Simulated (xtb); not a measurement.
xtb input (GFN1-xTB):

```bash
xtb mol.xyz --gfn 1 --sp --chrg 0 --uhf 1
```
mol.xyz:
```
8

S     -0.00038430     0.06460608     1.20995392
C     -0.01176275     1.24412037    -0.01506326
C      0.01116422    -1.18106965     0.00141441
C     -0.00756658     0.77512242    -1.28174505
C      0.00599658    -0.65931411    -1.25883384
H      0.02101523    -2.21737551     0.29765714
H     -0.01341843     1.37646877    -2.17796095
H      0.01156330    -1.26594470    -2.15359243
```

Output:

```
-----------------------------------------------------------
     |                   =====================                   |
     |                           x T B                           |
     |                   =====================                   |
     |                         S. Grimme                         |
     |          Mulliken Center for Theoretical Chemistry        |
     |                    University of Bonn                     |
      -----------------------------------------------------------

   xtb is free software: you can redistribute it and/or modify it under
   the terms of the GNU Lesser General Public License as published by
   the Free Software Foundation, either version 3 of the License, or
   (at your option) any later version.

   xtb is distributed in the hope that it will be useful,
   but WITHOUT ANY WARRANTY; without even the implied warranty of
   MERCHANTABILITY or FITNESS FOR A PARTICULAR PURPOSE.  See the
   GNU Lesser General Public License for more details.

   Cite this work as:
   * C. Bannwarth, E. Caldeweyher, S. Ehlert, A. Hansen, P. Pracht,
     J. Seibert, S. Spicher, S. Grimme, WIREs Comput. Mol. Sci., 2020, 11,
     e01493. DOI: 10.1002/wcms.1493

   for GFN2-xTB:
   * C. Bannwarth, S. Ehlert and S. Grimme., J. Chem. Theory Comput., 2019,
     15, 1652-1671. DOI: 10.1021/acs.jctc.8b01176
   for GFN1-xTB:
   * S. Grimme, C. Bannwarth, P. Shushkov, J. Chem. Theory Comput., 2017,
     13, 1989-2009. DOI: 10.1021/acs.jctc.7b00118
   for GFN0-xTB:
   * P. Pracht, E. Caldeweyher, S. Ehlert, S. Grimme, ChemRxiv, 2019, preprint.
     DOI: 10.26434/chemrxiv.8326202.v1
   for GFN-FF:
   * S. Spicher and S. Grimme, Angew. Chem. Int. Ed., 2020, 59, 15665-15673.
     DOI: 10.1002/anie.202004239

   for ALPB and GBSA implicit solvation:
   * S. Ehlert, M. Stahn, S. Spicher, S. Grimme, J. Chem. Theory Comput.,
     2021, 17, 4250-4261. DOI: 10.1021/acs.jctc.1c00471

   for ddCOSMO and CPCM-X implicit solvation:
   * M. Stahn, S. Ehlert, S. Grimme, J. Phys. Chem. A,
     2023, XX, XXXX-XXXX. DOI: 10.1021/acs.jpca.3c04382

   for DFT-D4:
   * E. Caldeweyher, C. Bannwarth and S. Grimme, J. Chem. Phys., 2017,
     147, 034112. DOI: 10.1063/1.4993215
   * E. Caldeweyher, S. Ehlert, A. Hansen, H. Neugebauer, S. Spicher,
     C. Bannwarth and S. Grimme, J. Chem. Phys., 2019, 150, 154122.
     DOI: 10.1063/1.5090222
   * E. Caldeweyher, J.-M. Mewes, S. Ehlert and S. Grimme, Phys. Chem. Chem. Phys.
     2020, 22, 8499-8512. DOI: 10.1039/D0CP00502A

   for sTDA-xTB:
   * S. Grimme and C. Bannwarth, J. Chem. Phys., 2016, 145, 054103.
     DOI: 10.1063/1.4959605

   in the mass-spec context:
   * V. Asgeirsson, C. Bauer and S. Grimme, Chem. Sci., 2017, 8, 4879.
[...]
      -------------------------------------------------------------
                  HL-Gap            0.1247807 Eh            3.3955 eV
             Fermi-level           -0.3623743 Eh           -9.8607 eV

 SCC (total)                   0 d,  0 h,  0 min,  0.005 sec
 SCC setup                      ...        0 min,  0.000 sec (  1.542%)
 Dispersion                     ...        0 min,  0.000 sec (  0.829%)
 classical contributions        ...        0 min,  0.000 sec (  0.335%)
 integral evaluation            ...        0 min,  0.001 sec ( 23.817%)
 iterations                     ...        0 min,  0.002 sec ( 32.218%)
 molecular gradient             ...        0 min,  0.002 sec ( 38.866%)
 printout                       ...        0 min,  0.000 sec (  2.247%)

         :::::::::::::::::::::::::::::::::::::::::::::::::::::
         ::                     SUMMARY                     ::
         :::::::::::::::::::::::::::::::::::::::::::::::::::::
         :: total energy             -13.634956230862 Eh    ::
         :: gradient norm              0.016676738171 Eh/a0 ::
         :: HOMO-LUMO gap              3.395456733053 eV    ::
         ::.................................................::
         :: SCC energy               -13.817895452016 Eh    ::
         :: -> electrostatic           0.000798847907 Eh    ::
         :: repulsion energy           0.186014595107 Eh    ::
         :: dispersion energy         -0.003075373953 Eh    ::
         :: halogen bond corr.         0.000000000000 Eh    ::
         :: add. restraining           0.000000000000 Eh    ::
         :: total charge               0.000000000000 e     ::
         :::::::::::::::::::::::::::::::::::::::::::::::::::::

           -------------------------------------------------
          |                Property Printout                |
           -------------------------------------------------

    * Orbital Energies and Occupations

         #    Occupation            Energy/Eh            Energy/eV
      -------------------------------------------------------------
         1        2.0000           -0.8964567             -24.3938
         2        2.0000           -0.6597118             -17.9517
         3        2.0000           -0.6322596             -17.2047
         4        2.0000           -0.5981809             -16.2773
         5        2.0000           -0.5857637             -15.9394
         6        2.0000           -0.5566746             -15.1479
         7        2.0000           -0.5131330             -13.9631
         8        2.0000           -0.5062538             -13.7759
         9        2.0000           -0.5005659             -13.6211
        10        2.0000           -0.4858012             -13.2193
        11        2.0000           -0.4285646             -11.6618
        12        2.0000           -0.4159255             -11.3179
        13        1.0000           -0.3861175             -10.5068 (HOMO)
        14                         -0.2613368              -7.1113 (LUMO)
        15                         -0.1979197              -5.3857
        16                         -0.1966417              -5.3509
Note: The following floating-point exceptions are signalling: IEEE_DENORMAL
normal termination of xtb
        17                         -0.1238911              -3.3712
        18                         -0.0955605              -2.6003
        19                         -0.0936311              -2.5478
        20                         -0.0792551              -2.1566
        21                         -0.0409668              -1.1148
        22                         -0.0266665              -0.7256
        23                         -0.0198675              -0.5406
        24                          0.1653773               4.5001
       ...                                ...                  ...
        31                          0.6640710              18.0703
      -------------------------------------------------------------
                  HL-Gap            0.1247807 Eh            3.3955 eV
             Fermi-level           -0.3623743 Eh           -9.8607 eV

  Mulliken/CM5 charges         n(s)   n(p)   n(d)
     1S    -0.01751 -0.05389   1.915  4.070  0.033
     2C     0.00941  0.02059   1.222  2.769  0.000
     3C     0.00144 -0.03777   1.056  2.942  0.000
     4C    -0.05924 -0.10974   1.055  3.004  0.000
     5C    -0.04731 -0.10031   1.056  2.992  0.000
     6H     0.03863  0.09532   0.961  0.000  0.000
     7H     0.03775  0.09335   0.962  0.000  0.000
     8H     0.03683  0.09245   0.963  0.000  0.000

Wiberg/Mayer (AO) data.
largest (>0.10) Wiberg bond orders for each atom

 ---------------------------------------------------------------------------
     #   Z sym  total        # sym  WBO       # sym  WBO       # sym  WBO
 ---------------------------------------------------------------------------
     1  16 S    2.573 --     2 C    1.236     3 C    1.139
     2   6 C    3.195 --     4 C    1.699     1 S    1.236     3 C    0.152
     3   6 C    3.948 --     5 C    1.655     1 S    1.139     6 H    0.976
                             2 C    0.152
     4   6 C    3.984 --     2 C    1.699     5 C    1.204     7 H    0.967
     5   6 C    3.984 --     3 C    1.655     4 C    1.204     8 H    0.966
     6   1 H    1.002 --     3 C    0.976
     7   1 H    1.007 --     4 C    0.967
     8   1 H    1.002 --     5 C    0.966
 ---------------------------------------------------------------------------

Topologies differ in total number of bonds
Writing topology from bond orders to xtbtopo.mol

 dipole moment from electron density (au)
     X       Y       Z
   0.0030  -0.3242  -0.1061  total (Debye):    0.867

           -------------------------------------------------
          | TOTAL ENERGY              -13.634956230862 Eh   |
          | GRADIENT NORM               0.016676738171 Eh/α |
          | HOMO-LUMO GAP               3.395456733053 eV   |
           -------------------------------------------------

------------------------------------------------------------------------
------------------------------------------------------------------------
 total:
 SCF:
```
